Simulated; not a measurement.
# B2H2 (singlet): correlated methods under varied settings at distance B1–H3 = 3.920 Å

What do other methods and options give for B2H2 (singlet) at this geometry, and how long do they take?

Computed with an electronic-structure code, Gaussian basis. Level: the settings change from run to run.

15 further runs of the same task are left out: 10 that didn't finish, 5 set aside as unsound or not needed.

### 1 What is computed

The geometry derives from a PBE0/def2-TZVP stationary point (not a proven minimum). One bond is set to the value named and the two fragments are kept rigid.

4 atoms, charge 0, spin multiplicity 1.

Atoms are counted from 1 here; the program's logs count them from 0.

Bond lengths: B1–B2 1.525 Å, B2–H4 1.176 Å. Angles: B1–B2–H4 180.0°.

### 2 BCCD on RHF/6-31G*

Input file in.yaml:

```yaml
crystal:
  periodic: [false, false, false]
  atoms:
    - {symbol: B, position_ang: [0.000000, 0.000000, 0.076453]}
    - {symbol: B, position_ang: [0.000000, 0.000000, -1.448587]}
    - {symbol: H, position_ang: [0.000000, 0.000000, 3.996454]}
    - {symbol: H, position_ang: [0.000000, 0.000000, -2.624320]}
basis:
  gaussian: {orbitals: "6-31G*"}
magnetization: {spin_polarized: false}
hamiltonian: {pseudopotentials: {relativity: none}}
correlation: {method: bccd, electrons: outside_noble_gas}
scf: {lower_state_search: light}
output: {forces: true}
```

Started as:

```sh
$ dft run in.yaml --threads 1 --pin off --events-out ev --progress --plain --max-ram 2393MiB
```

Output, shortened:

```text
Functional definition: HF
  name "HF"
  cite "Fock, Z. Phys. 61, 126 (1930) doi:10.1007/BF01340294"
  parent pbe
[...]
344 factors; integrals over basis functions are off by at most 1.1e-3 eV
[...]
mean field -1361.74271471 eV, -50.0431217431 hartree, gradient 3.0e-7 eV, S^2 0.000000; 15 other end points of the search recorded, 0 dependent functions left out; unrestricted orbitals would lower it
[...]
determinant -1361.74271471 eV, -50.0431217431 hartree, with singles and doubles -1369.12474346 eV, -50.3144062962 hartree
determinant -1360.56217108 eV, -49.9997375651 hartree, with singles and doubles -1368.62939127 eV, -50.2962024389 hartree
determinant -1357.59409795 eV, -49.8906628893 hartree, with no singles and doubles
determinant -1353.34886454 eV, -49.7346534391 hartree, with no singles and doubles
determinant -1361.74271471 eV, -50.0431217431 hartree, with singles and doubles -1370.08198936 eV, -50.3495844342 hartree
determinant -1360.56217108 eV, -49.9997375651 hartree, with singles and doubles -1370.04495780 eV, -50.3482235493 hartree
[...]
unrestricted determinant -1367.59010506 eV, -50.2580093749 hartree, S^2 2.0037
2 core orbitals not correlated: weight in the atoms' cores, before any rotation towards them, 1.000 or more for the frozen orbitals, at most 0.000 for the correlated occupied ones
reference -1361.74271471 eV, -50.0431217431 hartree; 4, 4 occupied and 28, 28 virtual orbitals, 344 factors
second order -6.22878585 eV of doubles, -0.00000000 eV of singles
cycle   1  -8.39879776 eV  change   -6.0e-2 eV  update   9.7e-2
[...]
cycle  23  -8.34296276 eV  change    1.9e-7 eV  update   4.1e-8
WARN: these amplitudes may be one of several solutions (largest doubles amplitude 0.84, level shift 9.76 eV)
[...]
Total energy: -1370.08567747 eV, -50.3497199694 hartree
Atom 0 at     0.000000     0.000000     0.076453 Å, force     0.000000    -0.000000     0.606298 eV/Å
Atom 1 at     0.000000     0.000000    -1.448587 Å, force    -0.000000    -0.000000    -0.418987 eV/Å
Atom 2 at     0.000000     0.000000     3.996454 Å, force    -0.000000     0.000000    -0.069182 eV/Å
Atom 3 at     0.000000     0.000000    -2.624320 Å, force     0.000000     0.000000    -0.118130 eV/Å
Dipole moment:    -0.000000     0.000000    -0.068963 e Å
```

Wall time 2.2 s (1 thread of Arm Neoverse V1, shared host).

From the report: correlation -8.3430 eV; largest double amplitude 0.84. The report flags that the cluster equations may have other roots.

### 3 BCCD(T) on RHF/6-31G*

in.yaml: that of step 2 with these lines changed.

```diff
@@ -10,5 +10,3 @@
 magnetization: {spin_polarized: false}
-hamiltonian: {pseudopotentials: {relativity: none}}
-correlation: {method: bccd, electrons: outside_noble_gas}
-scf: {lower_state_search: light}
+correlation: {method: bccd_t, electrons: all}
 output: {forces: true}
```

The command is unchanged.

Output, shortened:

```text
Functional definition: HF
  name "HF"
  cite "Fock, Z. Phys. 61, 126 (1930) doi:10.1007/BF01340294"
  parent pbe
[...]
344 factors; integrals over basis functions are off by at most 1.1e-3 eV
[...]
mean field -1361.74271471 eV, -50.0431217431 hartree, gradient 3.0e-7 eV, S^2 0.000000; 15 other end points of the search recorded, 0 dependent functions left out; unrestricted orbitals would lower it
[...]
determinant -1361.74271471 eV, -50.0431217431 hartree, with singles and doubles -1369.36658644 eV, -50.3232938617 hartree
determinant -1360.56217108 eV, -49.9997375651 hartree, with singles and doubles -1368.86965032 eV, -50.3050317960 hartree
determinant -1357.59409795 eV, -49.8906628893 hartree, with no singles and doubles
determinant -1353.34886454 eV, -49.7346534391 hartree, with no singles and doubles
determinant -1361.74271471 eV, -50.0431217431 hartree, with singles and doubles -1370.31861206 eV, -50.3582801578 hartree
[...]
unrestricted determinant -1367.59010506 eV, -50.2580093749 hartree, S^2 2.0037
reference -1361.74271471 eV, -50.0431217431 hartree; 6, 6 occupied and 28, 28 virtual orbitals, 344 factors
second order -6.47352734 eV of doubles, -0.00000000 eV of singles
cycle   1  -8.63437563 eV  change   -5.8e-2 eV  update   9.7e-2
[...]
cycle  23  -8.57943981 eV  change   -1.4e-7 eV  update   3.3e-8
perturbative correction -0.72162298 eV, -0.0265191552 hartree
WARN: these amplitudes may be one of several solutions (largest doubles amplitude 0.84, level shift 9.76 eV)
[...]
Total energy: -1371.04377749 eV, -50.3849294959 hartree
Atom 0 at     0.000000     0.000000     0.076453 Å, force     0.000000    -0.000000     0.828015 eV/Å
Atom 1 at     0.000000     0.000000    -1.448587 Å, force    -0.000000     0.000000    -0.771033 eV/Å
Atom 2 at     0.000000     0.000000     3.996454 Å, force     0.000000     0.000000     0.107471 eV/Å
Atom 3 at     0.000000     0.000000    -2.624320 Å, force    -0.000000     0.000000    -0.164452 eV/Å
Dipole moment:    -0.000000    -0.000000    -0.082735 e Å
```

It took 3 s on 1 thread of Arm Neoverse V1, shared host.

From the report: correlation -9.3011 eV; largest double amplitude 0.84. The report flags that the cluster equations may have other roots.

### 4 HF/6-31G*

in.yaml: that of step 3 with these lines changed.

```diff
@@ -10,3 +10,3 @@
 magnetization: {spin_polarized: false}
-correlation: {method: bccd_t, electrons: all}
-output: {forces: true}
+hamiltonian: {xc: hf}
+output: {orbitals: {seedname: orbitals}}
```

Launched as before.

Output:

```text
Functional definition: HF
  name "HF"
  cite "Fock, Z. Phys. 61, 126 (1930) doi:10.1007/BF01340294"
  parent pbe
  exchange = exact_x
  correlation = 0
344 factors; integrals over basis functions are off by at most 1.1e-3 eV
mean field evaluation 1: about -1355.5384 eV, gradient 2.1e1 eV
mean field evaluation 2: about -1355.5371 eV, gradient 2.1e1 eV
mean field evaluation 4: about -1354.7703 eV, gradient 1.7e1 eV
mean field evaluation 8: about -1357.5940 eV, gradient 1.1e-1 eV
mean field evaluation 16: about -1361.7425 eV, gradient 1.4e-1 eV
mean field evaluation 32: about -1357.5941 eV, gradient 8.6e-4 eV
mean field evaluation 64: about -1360.5611 eV, gradient 5.1e-1 eV
mean field -1361.74271471 eV, -50.0431217431 hartree, gradient 2.3e-5 eV, S^2 0.000000; 2 other end points of the search recorded, 0 dependent functions left out
reference -1361.74271471 eV, -50.0431217431 hartree; 6, 6 occupied and 28, 28 virtual orbitals, 344 factors
Total energy: -1361.74271471 eV, -50.0431217431 hartree
```

It took 0.18 s on 1 thread of Arm Neoverse V1, shared host.

(Part 1 of 2 ends here.)
